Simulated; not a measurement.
ZrSe$_{2}$: computed property card

ZrSe2:
```
CELL_PARAMETERS angstrom
      3.79746     0.00000     0.00000
     -1.89873     3.28870     0.00000
      0.00000     0.00000     6.26187
ATOMIC_POSITIONS crystal
  Zr 0.00000 0.00000 0.00000
  Se 0.33333 0.66667 0.24976
  Se 0.66667 0.33333 0.75024
```

Space group P-3m1 (No. 164), CdI2 type; conventional cell a = b = 3.7975 Å, c = 6.2619 Å, α = β = 90.00°, γ = 120.00°.

Method: the unnamed program at the r²SCAN+D4 level (PAW). Structure relaxed to zero pressure with the same functional. Other levels are named where they apply.

### Cell and energy

- Volume per atom = 26.07 Å³
- Density = 5.29 g/cm³
- Formation energy from the elements (no fitted shifts) = -1.58 eV/atom

### Electronic structure

Band gap: 0.70 eV (indirect)
Valence-band maximum: on the K–Γ line, 88 % of the way from K
Conduction-band minimum: at L (3 equivalent valleys)
Smallest direct gap on the standard path: 1.42 eV
Electron effective mass: 0.25, 0.75, 2.6 mₑ (principal values)
Electron effective mass with spin–orbit coupling: 0.25, 0.75, 2.6 mₑ (principal values)
Hole effective mass with spin–orbit coupling: 0.18, 0.18, 2.4 mₑ (principal values)
HSE06 gap on the r²SCAN+D4 cell: 1.05 eV
Gap with spin–orbit coupling: 0.56 eV
Z2 indices of the occupied bands with spin–orbit coupling: 0;(000)

### Mechanics

- Bulk modulus (Birch–Murnaghan fit): 22.8 GPa
- Pressure derivative B′: 12.1
- Elastic constants (relaxed ions, GPa): C11 = 116, C12 = 23.4, C13 = 6.7, C14 = -2.4, C33 = 29.8, C44 = 8.8
- Mechanical stability: stable (all eigenvalues of C positive)
- Hill bulk and shear moduli: 30.4 and 21.4 GPa
- Young's modulus: 52.0 GPa
- Poisson's ratio: 0.21
- Debye temperature from the elastic constants: 223 K

### Dielectric response

- Electronic dielectric constant ε∞ (DFPT) = 12.4 (xx = yy), 6.07 (zz)
- Static dielectric constant ε0 (ions relaxed, cell fixed) = 56.7 (xx = yy), 6.66 (zz)
- Born charges (a third of the trace) = Zr +5.37, Se -2.68 e

### Phonons

- Highest zone-centre frequency (without LO–TO term) = 251 cm⁻¹
- Zone-centre stability = no imaginary mode at Γ
- Dynamical stability on the path = stable (no imaginary branch)
- Zero-point energy = 27.3 meV/atom
- Vibrational entropy at 300 K = 36.9 J/(K·mol of atoms)

### Charges

- Bader charges = Zr +2.04, Se -1.02 e

Measured values beside these (the calculation is for a static lattice, so differences also hold thermal and zero-point effects unless the basis says static lattice):

```tsv
quantity	measured	r²SCAN+D4	basis and source
gap (eV)	1.18	0.70 (0.56 with spin–orbit coupling); HSE06 1.05	fundamental, indirect; temperature not stated; sources disagree; as given in Miłosz Rybak, Tomasz Woźniak, Magdalena Birowska et al., Nanomaterials (2022), arXiv:2210.12074
a (Å)	3.770	3.797	temperature not stated; as given in Torbjörn Björkman, The Journal of Chemical Physics (2014), arXiv:1406.2436
c (Å)	6.122	6.262	temperature not stated; as given in Torbjörn Björkman, The Journal of Chemical Physics (2014), arXiv:1406.2436
```

The r²SCAN+D4 relaxation kept the symmetry of its start. No spin polarisation was allowed. The references are the lowest solids computed at this level, not always the standard phases. Spin–orbit coupling is left out wherever it is not named.

Potentials: the later of the program's two PAW sets.
